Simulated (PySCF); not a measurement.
Method: PBE-D3(BJ)/def2-TZVP // B3LYP-D3(BJ)/def2-TZVP in PySCF 2.14.0.

```python
import json, numpy as np
from pyscf import gto, dft
from fastk import lowrank_exchange
atoms = """
Cl    -0.159400    -1.108960     1.695820
Si     0.000000     0.000000     0.000000
Cl    -0.192880     1.970670     0.458570
Cl    -1.464500    -0.539080    -1.302180
Cl     1.816780    -0.322630    -0.852210
"""
def scf(charge, spin, dm0=None):
    mol = gto.M(atom=atoms, basis='def2-tzvp', ecp={}, charge=charge, spin=spin, verbose=4, max_memory=5040)
    mf = dft.KS(mol, xc='pbe').density_fit(auxbasis="def2-universal-jkfit")
    mf.disp = 'd3bj'
    mf.grids.level = 3
    mf.conv_tol = 1e-8
    mf.max_cycle = 60
    mf.kernel(dm0)
    if not mf.converged:
        mf = mf.newton().run(mf.mo_coeff, mf.mo_occ).undo_soscf()
    return mf
mf = scf(0, 0)
lowrank_exchange(mf)  # same exchange matrices as the stock routine, built faster for response steps
e, occ = np.ravel(mf.mo_energy), np.ravel(mf.mo_occ)
ev = 27.211386245988
occupied, empty = np.sort(e[occ > 0]) * ev, np.sort(e[occ == 0]) * ev
print("highest occupied levels (eV):", np.round(occupied[-6:], 3))
print("lowest empty levels (eV):", np.round(empty[:6], 3))
res = dict(converged=bool(mf.converged), energy=mf.e_tot, dispersion=float(mf.get_dispersion()) if mf.do_disp() else 0.0, nlc=bool(mf.do_nlc()), nao=mf.mol.nao, cycles=mf.cycles,
           occupied=occupied[-8:].tolist(), empty=empty[:8].tolist(), dipole=mf.dip_moment().tolist(), s2=float(mf.spin_square()[0]),
           mulliken=mf.mulliken_pop(verbose=3)[1].tolist(), meta_lowdin=mf.mulliken_meta(verbose=3)[1].tolist())
mf.grids = dft.gen_grid.Grids(mf.mol).set(level=1).build()  # coarser grid for the response steps
for singlet, n in ((True, 6), (False, 3)):
    td = mf.TDA(); td.singlet = singlet; td.nstates = n; td.conv_tol = 1e-4; td.kernel(); td.analyze(verbose=3)
    res["singlets" if singlet else "triplets"] = dict(e=(td.e * ev).tolist(), converged=np.ravel(td.converged).tolist(), f=td.oscillator_strength().tolist() if singlet else None)
json.dump(res, open("result.json", "w"))
```

Output (fastk is a local helper that only speeds up exchange builds; the second block of atomic charges is the meta-Löwdin one):

```
nuclear repulsion = 524.324236757388
number of shells = 65
number of NR pGTOs = 315
number of NR cGTOs = 185
basis = def2-tzvp
ecp = {}

******** <class 'pyscf.df.df_jk.DFRKS'> ********
method = DFRKS
initial guess = minao
damping factor = 0
level_shift factor = 0
DIIS = <class 'pyscf.scf.diis.CDIIS'>
diis_start_cycle = 1
diis_space = 8
diis_damp = 0
SCF conv_tol = 1e-08
SCF conv_tol_grad = None
SCF max_cycles = 60
direct_scf = False
XC library pyscf.dft.libxc version 7.1.2
    S. Lehtola, C. Steigemann, M. J. T. Oliveira, and M. A. L. Marques,  SoftwareX 7, 1–5 (2018)
XC functionals = pbe
    J. P. Perdew, K. Burke, and M. Ernzerhof,  Phys. Rev. Lett. 77, 3865 (1996)
    J. P. Perdew, K. Burke, and M. Ernzerhof,  Phys. Rev. Lett. 78, 1396 (1997)
    J. P. Perdew, K. Burke, and M. Ernzerhof,  Phys. Rev. Lett. 77, 3865 (1996)
    J. P. Perdew, K. Burke, and M. Ernzerhof,  Phys. Rev. Lett. 78, 1396 (1997)
radial grids:
    Treutler-Ahlrichs [JCP 102, 346 (1995); DOI:10.1063/1.469408] (M4) radial grids

becke partition: Becke, JCP 88, 2547 (1988); DOI:10.1063/1.454033
grids dens level: 3
symmetrized grids: False
small_rho_cutoff = 0
Initial guess from minao.
tot grids = 94704
Calc dispersion correction with DFTD3.
Parameters: xc=pbe, version=d3bj, atm=False
init E= -2130.20412866989
  HOMO = -0.333940392811138  LUMO = -0.0725245960759295  gap/eV = 7.11349
cycle= 1 E= -2129.64000345184  delta_E= 0.564  |g|= 0.43  |ddm|= 2.25
  HOMO = -0.273985496600101  LUMO = -0.0695103542912072  gap/eV = 5.56405
cycle= 2 E= -2129.57361377674  delta_E= 0.0664  |g|= 0.688  |ddm|= 0.918
  HOMO = -0.288707107242854  LUMO = -0.0530255418468464  gap/eV = 6.41322
cycle= 3 E= -2129.67691344166  delta_E= -0.103  |g|= 0.147  |ddm|= 0.589
  HOMO = -0.300059304895502  LUMO = -0.0671805672166634  gap/eV = 6.33695
cycle= 4 E= -2129.68210722711  delta_E= -0.00519  |g|= 0.0432  |ddm|= 0.135
  HOMO = -0.29777247362806  LUMO = -0.0638465308797223  gap/eV = 6.36545
cycle= 5 E= -2129.68255415937  delta_E= -0.000447  |g|= 0.00237  |ddm|= 0.0312
  HOMO = -0.298049061014177  LUMO = -0.0640990118551095  gap/eV = 6.36611
cycle= 6 E= -2129.68255506533  delta_E= -9.06e-07  |g|= 0.000495  |ddm|= 0.00253
  HOMO = -0.297997332877491  LUMO = -0.0640441165672598  gap/eV = 6.36619
cycle= 7 E= -2129.68255509936  delta_E= -3.4e-08  |g|= 2.09e-05  |ddm|= 0.000437
  HOMO = -0.297999953932935  LUMO = -0.0640461872141564  gap/eV = 6.36621
cycle= 8 E= -2129.68255509947  delta_E= -1.06e-10  |g|= 1.19e-06  |ddm|= 2.15e-05
  HOMO = -0.298000067432658  LUMO = -0.0640463988653082  gap/eV = 6.36620
Extra cycle  E= -2129.68255509947  delta_E= -3.64e-12  |g|= 7.27e-07  |ddm|= 2.27e-06
converged SCF energy = -2129.68255509947
highest occupied levels (eV): [-8.895 -8.895 -8.895 -8.109 -8.109 -8.109]
lowest empty levels (eV): [-1.743 -0.413 -0.413 -0.413  2.349  3.187]
Calc dispersion correction with DFTD3.
Parameters: xc=pbe, version=d3bj, atm=False
Dipole moment(X, Y, Z, Debye):  0.00001, -0.00001,  0.00002
 ** Mulliken atomic charges  **
charge of    0Cl =     -0.14563
charge of    1Si =      0.58249
charge of    2Cl =     -0.14562
charge of    3Cl =     -0.14562
charge of    4Cl =     -0.14563
 ** Mulliken atomic charges  **
charge of    0Cl =     -0.22967
charge of    1Si =      0.91867
charge of    2Cl =     -0.22967
charge of    3Cl =     -0.22967
charge of    4Cl =     -0.22967
tot grids = 31680

******** <class 'pyscf.tdscf.rks.TDA'> for <class 'pyscf.df.df_jk.DFRKS'> ********
nstates = 6 singlet
deg_eia_thresh = 1.000e-03
wfnsym = None
conv_tol = 0.0001
eigh lindep = 1e-12
eigh level_shift = 0
eigh max_cycle = 100

Excitation energies (eV)
[6.51175665 6.51176282 6.5117674  7.34151863 7.34152666 7.34153757]

** Singlet excitation energies and oscillator strengths **
Excited State   1:      6.51176 eV    190.40 nm  f=0.0000
Excited State   2:      6.51176 eV    190.40 nm  f=0.0000
Excited State   3:      6.51177 eV    190.40 nm  f=0.0000
Excited State   4:      7.34152 eV    168.88 nm  f=0.0182
Excited State   5:      7.34153 eV    168.88 nm  f=0.0182
Excited State   6:      7.34154 eV    168.88 nm  f=0.0182

******** <class 'pyscf.tdscf.rks.TDA'> for <class 'pyscf.df.df_jk.DFRKS'> ********
nstates = 3 triplet
deg_eia_thresh = 1.000e-03
wfnsym = None
conv_tol = 0.0001
eigh lindep = 1e-12
eigh level_shift = 0
eigh max_cycle = 100

Excitation energies (eV)
[6.19830381 6.19836382 6.19842344]

** Triplet excitation energies and oscillator strengths **
Excited State   1:      6.19830 eV    200.03 nm  f=0.0000
Excited State   2:      6.19836 eV    200.03 nm  f=0.0000
Excited State   3:      6.19842 eV    200.03 nm  f=0.0000
```

Cost: about 50 core-seconds (a rough figure).
